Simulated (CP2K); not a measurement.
# CCl4 (carbon tetrachloride), step by step

Aim: the energy (singlet CCl4, MP2/ccGRB-D), then the energy (doublet [CCl4]+, UMP2/ccGRB-D), then a single-point energy (singlet CCl4, MP2/ccGRB-D), then the energy (doublet [CCl4]+, UMP2/ccGRB-D), then a single-point energy (singlet CCl4, MP2/ccGRB-D), then the energy (doublet [CCl4]+, UMP2/ccGRB-D) of CCl4. The setting varied is the rel cutoff. 

Program for the calculation: CP2K 2026.2.

6 further runs of the same task are left out: 2 that didn't finish, 4 set aside as unsound or not needed.

**What is known from experiment.**

Q: Where does the vapour absorb in the ultraviolet?

A: Synchrotron photoabsorption at room temperature, with a resolution of a few meV, finds a weak lowest band at 6.156 eV, which the source links to Jahn–Teller distortion of the first excited state [1]. Stronger maxima follow at 7.06 and 8.93 eV, both assigned to valence transitions, although the second may also contain a 4s Rydberg contribution [1]. Earlier absorption spectra quoted there place the 7.06 eV maximum about 0.02 eV lower or higher [1]. The bands at 9.343 and 9.652 eV are of mixed valence and Rydberg character, the latter being the strongest, and a Rydberg band lies at 10.26 eV [1].

Q: What do the core-level spectra show?

A: Soft X-ray absorption of the gas gives chlorine L₃ peaks at 200.35 eV (2p₃/₂ → 7a₁*), 203.15 eV (2p₃/₂ → 8t₂*) and 203.98 eV (Rydberg), and a carbon K-edge peak at 290.91 eV (1s → 8t₂*) [3]. These are fitted components, assigned with the help of earlier literature [3]. The L₂ partners lie 1.6 eV higher [3], so a calculation without spin–orbit coupling should fall roughly 0.5 eV above the L₃ positions.

Q: What are the vibrational frequencies and the rotational constant?

A: Values quoted from earlier experiments are 218.0 cm⁻¹ for the e bend (ν₂), 309.7 cm⁻¹ for the t₂ bend (ν₄), 456.6 cm⁻¹ for the symmetric stretch (ν₁) and 790.6 cm⁻¹ for the asymmetric stretch (ν₃) [3]. Anharmonicity lowers such fundamentals below the harmonic frequencies, but ν₃ is also pushed upwards by Fermi resonance with ν₁ + ν₄, so it is a poor test of a harmonic calculation. The rotational constant, also quoted, is 0.057 cm⁻¹ [3].

Q: What is known of ionisation and positron binding?

A: The second ionisation energy, for removal of a 7t₂ electron, is 12.27 eV; this is an adiabatic value quoted from earlier photoelectron data [1]. Resonant annihilation in the gas gives a positron binding energy of 55 ± 10 meV, the wide error bar reflecting additional uncertainties in the measurement [2].

Sources

[1] "Symmetry Breaking in the Lowest-Lying Excited-State of CCl4: Valence Shell Spectroscopy in the 5.0–10.8 eV Photon Energy Range" (2024, doi:10.3390/molecules29235619)
[2] "Effect of chlorination on positron binding to hydrocarbons: experiment and theory" (2021, arXiv:2104.05338)
[3] "Measurement of Coherent Vibrational Dynamics with X-ray Transient Absorption Spectroscopy Simultaneously at the Carbon K- and Chlorine L$_{2,3}$- Edges" (2024, arXiv:2405.05437)

This is context; the session makes no direct comparison.

### Step 1. The structure to begin with

CCl4: 5 atoms, total charge 0, spin state singlet. As SMILES, `ClC(Cl)(Cl)Cl`. Geometry: relaxed at GFN2-xTB.

Bond lengths: Cl1–C2 1.769 Å, C2–Cl3 1.769 Å, C2–Cl4 1.769 Å, C2–Cl5 1.769 Å. Angles: Cl1–C2–Cl3 109.4°, Cl1–C2–Cl4 109.5°, Cl1–C2–Cl5 109.5°, Cl3–C2–Cl4 109.5°, Cl3–C2–Cl5 109.5°, Cl4–C2–Cl5 109.5°.

### Step 2. A single-point energy at MP2/ccGRB-D (core potential) (run 1)

File calc.inp:

```
&FORCE_EVAL
  METHOD Quickstep
  &DFT
    BASIS_SET_FILE_NAME BASIS_ccGRB_UZH
    POTENTIAL_FILE_NAME POTENTIAL_UZH
    CHARGE 0
    MULTIPLICITY 1
    &QS
      METHOD GPW
      EPS_DEFAULT 1.0E-10
    &END QS
    &MGRID
      CUTOFF 400
      REL_CUTOFF 40
      NGRIDS 4
    &END MGRID
    &POISSON
      PERIODIC NONE
      POISSON_SOLVER WAVELET
    &END POISSON
    &SCF
      SCF_GUESS ATOMIC
      EPS_SCF 1.0E-06
      MAX_SCF 30
      &OT ON
        MINIMIZER DIIS
        PRECONDITIONER FULL_ALL
      &END OT
      &OUTER_SCF
        EPS_SCF 1.0E-06
        MAX_SCF 10
      &END OUTER_SCF
    &END SCF
    &XC
      &XC_FUNCTIONAL NONE
      &END XC_FUNCTIONAL
      &HF
        FRACTION 1
        &SCREENING
          EPS_SCHWARZ 1.0E-09
          SCREEN_ON_INITIAL_P F
        &END SCREENING
        &INTERACTION_POTENTIAL
          POTENTIAL_TYPE COULOMB
        &END INTERACTION_POTENTIAL
        &MEMORY
          MAX_MEMORY 1750
        &END MEMORY
      &END HF
      &WF_CORRELATION
        &MP2
          METHOD DIRECT_CANONICAL
        &END MP2
        MEMORY 1500
      &END WF_CORRELATION
    &END XC
    &PRINT
      &MOMENTS
        PERIODIC F
        REFERENCE COM
        MAX_MOMENT 1
      &END MOMENTS
      &MO_CUBES
        NLUMO 3
        NHOMO -1
        WRITE_CUBE F
      &END MO_CUBES
      &HIRSHFELD OFF
      &END HIRSHFELD
    &END PRINT
  &END DFT
  &SUBSYS
    &CELL
      ABC [angstrom] 9.7 9.7 9.7
      PERIODIC NONE
    &END CELL
    &COORD
      Cl    -0.670280     0.147370     1.630230
      C     -0.000110     0.000140    -0.000110
      Cl     1.447100    -1.016220     0.047530
      Cl    -1.202890    -0.736450    -1.067600
      Cl     0.426170     1.605160    -0.610050
    &END COORD
    &TOPOLOGY
      &CENTER_COORDINATES
      &END CENTER_COORDINATES
    &END TOPOLOGY
    &KIND Cl
      BASIS_SET ccGRB-D-q7
      POTENTIAL GTH-PBE0-q7
    &END KIND
    &KIND C
      BASIS_SET ccGRB-D-q4
      POTENTIAL GTH-PBE0-q4
    &END KIND
  &END SUBSYS
&END FORCE_EVAL

&GLOBAL
  PROJECT_NAME calc
  RUN_TYPE ENERGY
  PRINT_LEVEL MEDIUM
&END GLOBAL
```

Launch:

```bash
$ OMP_NUM_THREADS=2 cp2k.psmp -i calc.inp > calc.out 2>&1
```

The log of the run:

```text
CP2K| version string:                                       CP2K version 2026.2
[...]
 GLOBAL| Method name                                                        CP2K
[...]
 GLOBAL| Run type                                                         ENERGY
[...]
 DFT| Spin restricted Kohn-Sham (RKS) calculation                            RKS
 DFT| Multiplicity                                                             1
[...]
 DFT| Charge                                                                   0
[...]
 QS| Method:                                                                 GPW
[...]
 QS| Density cutoff [a.u.]:                                                200.0
[...]
 QS| Relative density cutoff [a.u.]:                                        20.0
[...]
                             - Atoms:                                          5
[...]
                             - Spherical basis functions:                     65
[...]
 Number of electrons:                                                         32
[...]
     1 OT DIIS     0.15E+00    1.7     0.09557179       -62.6849808161 -6.27E+01
[...]
     4 OT DIIS     0.15E+00    0.5     0.00000066       -64.4732624486 -6.57E-10
  *** SCF run converged in     4 steps ***
[...]
  Overlap energy of the core charge distribution:               0.00000001393261
  Self energy of the core charge distribution:               -147.14847327193326
  Core Hamiltonian energy:                                     34.89095213619409
  Hartree energy:                                              60.02102855341152
  Exchange-correlation energy:                                  0.00000000000000
  Hartree-Fock Exchange energy:                               -12.23676988021225
  Total energy:                                               -64.47326244860730
[...]
                     Mulliken Population Analysis
 #  Atom  Element  Kind  Atomic population                           Net charge
       1     Cl       1          7.051638                             -0.051638
       2     C        2          3.793285                              0.206715
       3     Cl       1          7.051774                             -0.051774
       4     Cl       1          7.051595                             -0.051595
       5     Cl       1          7.051709                             -0.051709
 # Total charge                             32.000000                  0.000000
[...]
  Dipole moment [Debye]
    X= -0.1266618E-02 Y=  0.1480293E-03 Z= -0.1760796E-03  Total=      0.0012873
[...]
 HOMO - LUMO gap [eV] :   16.171734
[...]
 ENERGY| Total FORCE_EVAL ( QS ) energy [hartree]            -65.150757881380230
[...]
```

It took 24 s on 2 threads of Intel Xeon Platinum 8488C (Sapphire Rapids), shared host; peak memory 0.83 GiB.

### Step 3. The doublet cation: the energy at UMP2/ccGRB-D (core potential) (run 2)

File run.inp:

```
&GLOBAL
   PROJECT run
   RUN_TYPE ENERGY
   PRINT_LEVEL MEDIUM
&END GLOBAL

&FORCE_EVAL
   METHOD Quickstep
   &DFT
      BASIS_SET_FILE_NAME BASIS_ccGRB_UZH
      POTENTIAL_FILE_NAME POTENTIAL_UZH
      CHARGE 1
      MULTIPLICITY 2
      LSD T
      # Quickstep
      &QS
         METHOD GPW
         EPS_DEFAULT 1.0E-10
      &END QS
      &MGRID
         CUTOFF 400
         REL_CUTOFF 40
         NGRIDS 4
      &END MGRID
      &POISSON
         PERIODIC NONE
         POISSON_SOLVER WAVELET
      &END POISSON
      # self-consistent field
      &SCF
         SCF_GUESS ATOMIC
         EPS_SCF 1.0E-06
         MAX_SCF 80
         ADDED_MOS 3
         &DIAGONALIZATION
            ALGORITHM STANDARD
         &END DIAGONALIZATION
         &MIXING
            METHOD DIRECT_P_MIXING
            ALPHA 0.4
         &END MIXING
      &END SCF
      &XC
         &XC_FUNCTIONAL NONE
         &END XC_FUNCTIONAL
         # exact exchange
         &HF
            FRACTION 1
            &SCREENING
               EPS_SCHWARZ 1.0E-09
            &END SCREENING
            &MEMORY
               MAX_MEMORY 1750
            &END MEMORY
         &END HF
         &WF_CORRELATION
            &MP2
               METHOD DIRECT_CANONICAL
            &END MP2
            MEMORY 1500
         &END WF_CORRELATION
      &END XC
      # extra output
      &PRINT
         &MOMENTS
            PERIODIC F
            REFERENCE COM
            MAX_MOMENT 1
         &END MOMENTS
         &MO ON
            ENERGIES T
            OCCUPATION_NUMBERS T
            NDIGITS 6
            &EACH
               QS_SCF 0
            &END EACH
            ADD_LAST NUMERIC
         &END MO
         &HIRSHFELD OFF
         &END HIRSHFELD
      &END PRINT
   &END DFT
   # structure
   &SUBSYS
      &CELL
         ABC 9.7 9.7 9.7
         PERIODIC NONE
      &END CELL
      &COORD
         Cl    -0.670280     0.147370     1.630230
         C     -0.000110     0.000140    -0.000110
         Cl     1.447100    -1.016220     0.047530
         Cl    -1.202890    -0.736450    -1.067600
         Cl     0.426170     1.605160    -0.610050
      &END COORD
      &TOPOLOGY
         &CENTER_COORDINATES
         &END CENTER_COORDINATES
      &END TOPOLOGY
      &KIND Cl
         BASIS_SET ccGRB-D-q7
         POTENTIAL GTH-PBE0-q7
      &END KIND
      &KIND C
         BASIS_SET ccGRB-D-q4
         POTENTIAL GTH-PBE0-q4
      &END KIND
   &END SUBSYS
&END FORCE_EVAL
```

Launch:

```bash
$ OMP_NUM_THREADS=2 cp2k.psmp -i run.inp -o run.out
```

The log of the run:

```text
CP2K| version string:                                       CP2K version 2026.2
 CP2K| Input file name                                                   run.inp

[... 205 lines left out ...]
  Step     Update method      Time    Convergence         Total energy    Change
[... 90 lines left out ...]
  Overlap energy of the core charge distribution:               0.00000001393261
  Self energy of the core charge distribution:               -147.14847327193326
  Core Hamiltonian energy:                                     34.42619083554258
  Hartree energy:                                              60.50993207139729
  Exchange-correlation energy:                                  0.00000000000000
  Hartree-Fock Exchange energy:                               -11.82731833288509

  Total energy:                                               -64.03966868394586

 *******************************************************************************
 *   ___                                                                       *
 *  /   \                                                                      *
 * [ABORT]                                                                     *
 *  \___/     SCF run NOT converged. To continue the calculation regardless,   *
 *    |             please set the keyword IGNORE_CONVERGENCE_FAILURE.         *
 *  O/|                                                                        *
 * /| |                                                                        *
 * / \                                                            qs_scf.F:702 *
 *******************************************************************************

 ===== Routine Calling Stack =====

            3 scf_env_do_scf
            2 qs_energies
            1 CP2K
```

Run time: 60 s. Hardware: 2 threads of Intel Xeon Platinum 8488C (Sapphire Rapids), shared host; peak memory 0.87 GiB.

The run stopped without converging.

Run 3 isn't shown in full; the table further down has it.

### Step 4. The doublet cation: the energy at UMP2/ccGRB-D (core potential) (run 4)

File molecule.inp:

```
&GLOBAL
  PROJECT_NAME molecule
  RUN_TYPE ENERGY
  PRINT_LEVEL MEDIUM
&END

&FORCE_EVAL
  METHOD QUICKSTEP
  &DFT
    BASIS_SET_FILE_NAME BASIS_ccGRB_UZH
    POTENTIAL_FILE_NAME POTENTIAL_UZH
    CHARGE 1
    MULTIPLICITY 2
    SPIN_POLARIZED T
    &QS
      METHOD GPW
      EPS_DEFAULT 1.0E-10
    &END
    &MGRID
      CUTOFF 400
      REL_CUTOFF 60
      NGRIDS 4
    &END
    ! cluster boundary conditions
    &POISSON
      PERIODIC NONE
      POISSON_SOLVER WAVELET
    &END
    &SCF
      SCF_GUESS ATOMIC
      EPS_SCF 1.0E-06
      MAX_SCF 80
      ADDED_MOS 3
      &DIAGONALIZATION
        ALGORITHM STANDARD
      &END
      &MIXING
        METHOD DIRECT_P_MIXING
        ALPHA 0.4
      &END
    &END
    ! exchange and correlation
    &XC
      &XC_FUNCTIONAL NONE
      &END
      &HF
        FRACTION 1
        &SCREENING
          EPS_SCHWARZ 1.0E-09
        &END
        &MEMORY
          MAX_MEMORY 1750
        &END
      &END
      ! correlation from orbitals
      &WF_CORRELATION
        &MP2
          METHOD DIRECT_CANONICAL
        &END
        MEMORY 1500
      &END
    &END
    ! extra output
    &PRINT
      &MOMENTS
        PERIODIC F
        REFERENCE COM
        MAX_MOMENT 1
      &END
      &MO ON
        ENERGIES T
        OCCUPATION_NUMBERS T
        NDIGITS 6
        &EACH
          QS_SCF 0
        &END
        ADD_LAST NUMERIC
      &END
      &HIRSHFELD OFF
      &END
    &END
  &END
  ! atoms, cell and kinds
  &SUBSYS
    ! vacuum box
    &CELL
      ABC 9.7 9.7 9.7
      PERIODIC NONE
    &END
    &COORD
      Cl    -0.670280     0.147370     1.630230
      C     -0.000110     0.000140    -0.000110
      Cl     1.447100    -1.016220     0.047530
      Cl    -1.202890    -0.736450    -1.067600
      Cl     0.426170     1.605160    -0.610050
    &END
    &TOPOLOGY
      &CENTER_COORDINATES
      &END
    &END
    &KIND Cl
      BASIS_SET ccGRB-D-q7
      POTENTIAL GTH-PBE0-q7
    &END
    &KIND C
      BASIS_SET ccGRB-D-q4
      POTENTIAL GTH-PBE0-q4
    &END
  &END
&END
```

Launch:

```bash
$ OMP_NUM_THREADS=2 cp2k.psmp molecule.inp > molecule.out
```

The log of the run:

```text
CP2K| version string:                                       CP2K version 2026.2
[...]
 GLOBAL| Method name                                                        CP2K
[...]
 GLOBAL| Run type                                                         ENERGY
[...]
 DFT| Spin unrestricted (spin-polarized) Kohn-Sham calculation               UKS
 DFT| Multiplicity                                                             2
[...]
 DFT| Charge                                                                   1
[...]
 QS| Method:                                                                 GPW
[...]
 QS| Density cutoff [a.u.]:                                                200.0
[...]
 QS| Relative density cutoff [a.u.]:                                        30.0
[...]
                             - Atoms:                                          5
[...]
                             - Spherical basis functions:                     65
[...]
 Number of electrons:                                                         16
[...]
     1 P_Mix/Diag. 0.40E+00    1.9     0.54930522       -64.1584962243 -6.42E+01
[...]
    79 DIIS/Diag.  0.29E-05    0.7     0.00000054       -64.0396683942 -2.52E-11
  *** SCF run converged in    79 steps ***
[...]
  Overlap energy of the core charge distribution:               0.00000001393261
  Self energy of the core charge distribution:               -147.14847327193326
  Core Hamiltonian energy:                                     34.42619226985799
  Hartree energy:                                              60.50993131293379
  Exchange-correlation energy:                                  0.00000000000000
  Hartree-Fock Exchange energy:                               -11.82731871899849
  Total energy:                                               -64.03966839420737
[...]
  Ideal and single determinant S**2 :                    0.750000       0.772207
[...]
                     Mulliken Population Analysis
 #  Atom  Element  Kind  Atomic population (alpha,beta) Net charge  Spin moment
       1     Cl       1         3.542571     3.185044     0.272385     0.357527
       2     C        2         1.909705     1.979739     0.110557    -0.070034
       3     Cl       1         3.542634     3.185133     0.272233     0.357502
       4     Cl       1         3.542661     3.184564     0.272775     0.358097
       5     Cl       1         3.462429     3.465521     0.072050    -0.003091
 # Total charge and spin       16.000000    15.000000     1.000000     1.000000
[...]
  Dipole moment [Debye]
    X= -0.3901226E+00 Y= -0.1459093E+01 Z=  0.5525004E+00  Total=      1.6082307
[...]
 ENERGY| Total FORCE_EVAL ( QS ) energy [hartree]            -64.730627924917286
[...]
```

Run time: 65 s. Hardware: 2 threads of Intel Xeon Platinum 8488C (Sapphire Rapids), shared host; peak memory 0.87 GiB.

Run 5 isn't shown in full; the table further down has it.

(Part 1 of 2 ends here.)
